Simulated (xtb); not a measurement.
xtb input (GFN-FF):

```bash
xtb mol.xyz --gfnff --opt tight --chrg 0 --uhf 1
```
mol.xyz:
```
5

C      0.04224489    -0.56967492     0.04211330
O     -0.04486502     0.78779394    -0.03501777
H      1.07433732    -0.94369547    -0.01301193
H     -0.49479825    -0.99234206     0.90297455
H     -0.47408828    -0.94826445    -0.86250030
```

Output:

```
-----------------------------------------------------------
     |                   =====================                   |
     |                           x T B                           |
     |                   =====================                   |
     |                         S. Grimme                         |
     |          Mulliken Center for Theoretical Chemistry        |
     |                    University of Bonn                     |
      -----------------------------------------------------------

   xtb is free software: you can redistribute it and/or modify it under
   the terms of the GNU Lesser General Public License as published by
   the Free Software Foundation, either version 3 of the License, or
   (at your option) any later version.

   xtb is distributed in the hope that it will be useful,
   but WITHOUT ANY WARRANTY; without even the implied warranty of
   MERCHANTABILITY or FITNESS FOR A PARTICULAR PURPOSE.  See the
   GNU Lesser General Public License for more details.

   Cite this work as:
   * C. Bannwarth, E. Caldeweyher, S. Ehlert, A. Hansen, P. Pracht,
     J. Seibert, S. Spicher, S. Grimme, WIREs Comput. Mol. Sci., 2020, 11,
     e01493. DOI: 10.1002/wcms.1493

   for GFN2-xTB:
   * C. Bannwarth, S. Ehlert and S. Grimme., J. Chem. Theory Comput., 2019,
     15, 1652-1671. DOI: 10.1021/acs.jctc.8b01176
   for GFN1-xTB:
   * S. Grimme, C. Bannwarth, P. Shushkov, J. Chem. Theory Comput., 2017,
     13, 1989-2009. DOI: 10.1021/acs.jctc.7b00118
   for GFN0-xTB:
   * P. Pracht, E. Caldeweyher, S. Ehlert, S. Grimme, ChemRxiv, 2019, preprint.
     DOI: 10.26434/chemrxiv.8326202.v1
   for GFN-FF:
   * S. Spicher and S. Grimme, Angew. Chem. Int. Ed., 2020, 59, 15665-15673.
     DOI: 10.1002/anie.202004239

   for ALPB and GBSA implicit solvation:
   * S. Ehlert, M. Stahn, S. Spicher, S. Grimme, J. Chem. Theory Comput.,
     2021, 17, 4250-4261. DOI: 10.1021/acs.jctc.1c00471

   for ddCOSMO and CPCM-X implicit solvation:
   * M. Stahn, S. Ehlert, S. Grimme, J. Phys. Chem. A,
     2023, XX, XXXX-XXXX. DOI: 10.1021/acs.jpca.3c04382

   for DFT-D4:
   * E. Caldeweyher, C. Bannwarth and S. Grimme, J. Chem. Phys., 2017,
     147, 034112. DOI: 10.1063/1.4993215
   * E. Caldeweyher, S. Ehlert, A. Hansen, H. Neugebauer, S. Spicher,
     C. Bannwarth and S. Grimme, J. Chem. Phys., 2019, 150, 154122.
     DOI: 10.1063/1.5090222
   * E. Caldeweyher, J.-M. Mewes, S. Ehlert and S. Grimme, Phys. Chem. Chem. Phys.
     2020, 22, 8499-8512. DOI: 10.1039/D0CP00502A

   for sTDA-xTB:
   * S. Grimme and C. Bannwarth, J. Chem. Phys., 2016, 145, 054103.
     DOI: 10.1063/1.4959605

   in the mass-spec context:
   * V. Asgeirsson, C. Bauer and S. Grimme, Chem. Sci., 2017, 8, 4879.
[...]
------------------------------------------------------------------------
 total energy gain   :        -0.0047994 Eh       -3.0117 kcal/mol
 total RMSD          :         0.1036343 a0        0.0548 Å
 total power (kW/mol):        -1.8001323 (step)********** (real)
------------------------------------------------------------------------

 ANCopt (total)                0 d,  0 h,  0 min,  0.001 sec
 optimizer setup                ...        0 min,  0.000 sec (  5.925%)
 model hessian                  ...        0 min,  0.000 sec (  6.915%)
 ANC generation                 ...        0 min,  0.000 sec (  8.388%)
 coordinate transformation      ...        0 min,  0.000 sec (  1.882%)
 single point calculation       ...        0 min,  0.000 sec ( 15.676%)
 optimization log               ...        0 min,  0.000 sec ( 11.343%)
 hessian update                 ...        0 min,  0.000 sec (  0.941%)
 rational function              ...        0 min,  0.000 sec ( 17.770%)

================
 final structure:
================
5
 xtb: 6.7.1 (edcfbbe)
C            0.02203495452332       -0.57890101597331        0.00700257859632
O           -0.02141474039941        0.71120788931470        0.00108648969714
H            1.06866089549433       -0.89794549845784        0.00424316546379
H           -0.47911299931691       -0.94592983370295        0.90775972195799
H           -0.48733745030133       -0.95461450118060       -0.88553410571523

 Bond Distances (Angstroems)
 ---------------------------
C1-O2=1.2909         C1-H3=1.0942         C1-H4=1.0942         C1-H5=1.0942         O2-C1=1.2909         H3-C1=1.0942
H4-C1=1.0942         H5-C1=1.0942
 C  H  Rav=1.0942 sigma=0.0000  Rmin=1.0942  Rmax=1.0942     3
 O  C  Rav=1.2909 sigma=0.0000  Rmin=1.2909  Rmax=1.2909     1

 selected bond angles (degree)
 --------------------
H3-C1-O2=108.88                H4-C1-O2=108.88                H4-C1-H3=110.02                H5-C1-O2=108.89
H5-C1-H3=110.07                H5-C1-H4=110.07

 selected dihedral angles (degree)
 ---------------------------------

           -------------------------------------------------
          |                Final Singlepoint                |
           -------------------------------------------------
         :::::::::::::::::::::::::::::::::::::::::::::::::::::
         ::                     SUMMARY                     ::
         :::::::::::::::::::::::::::::::::::::::::::::::::::::
         :: total energy              -0.646892044730 Eh    ::
         :: gradient norm              0.000128101299 Eh/a0 ::
         ::.................................................::
         :: bond energy               -0.614587677879 Eh    ::
         :: angle energy               0.000101974146 Eh    ::
         :: torsion energy             0.000000000000 Eh    ::
         :: repulsion energy           0.030458915048 Eh    ::
         :: electrostat energy        -0.062096235838 Eh    ::
         :: dispersion energy         -0.000769020208 Eh    ::
         :: HB energy                  0.000000000000 Eh    ::
         :: XB energy                  0.000000000000 Eh    ::
         :: bonded atm energy          0.000000000000 Eh    ::
         :: external energy            0.000000000000 Eh    ::
         :: add. restraining           0.000000000000 Eh    ::
         :: total charge               0.000000000000 e     ::
         :::::::::::::::::::::::::::::::::::::::::::::::::::::

           -------------------------------------------------
          |                Property Printout                |
           -------------------------------------------------

molecular dipole:
                 x           y           z       tot (Debye)
 q only:        0.040      -1.192       0.006       3.030
           -------------------------------------------------
          |                Geometry Summary                 |
           -------------------------------------------------

      molecular mass/u    :       31.0339631
   center of mass at/Å    :        0.0008073       0.0517228       0.0041299
  moments of inertia/u·Å² :        0.3240981E+01   0.1630296E+02   0.1630417E+02
rotational constants/cm⁻¹ :        0.5201399E+01   0.1034023E+01   0.1033946E+01

 * 4 selected distances

     #   Z          #   Z                                           value/Å
     1   6 C        2   8 O                                       1.2908540 (max)
     1   6 C        3   1 H                                       1.0941769
     1   6 C        4   1 H                                       1.0941769 (min)
     1   6 C        5   1 H                                       1.0941859

 * 2 distinct bonds (by element types)

   Z      Z             #   av. dist./Å        max./Å        min./Å
   1 H    6 C           3     1.0941799     1.0941859     1.0941769
   6 C    8 O           1     1.2908540     1.2908540     1.2908540

optimized geometry written to: xtbopt.xyz

           -------------------------------------------------
          | TOTAL ENERGY               -0.646892044730 Eh   |
          | GRADIENT NORM               0.000128101299 Eh/α |
           -------------------------------------------------
########################################################################
[WARNING] Runtime exception occurred
-1- gfnff_setup: Could not read topology file.
########################################################################

------------------------------------------------------------------------
Note: The following floating-point exceptions are signalling: IEEE_UNDERFLOW_FLAG IEEE_DENORMAL
normal termination of xtb
------------------------------------------------------------------------
 total:
 SCF:
 ANC optimizer:
```
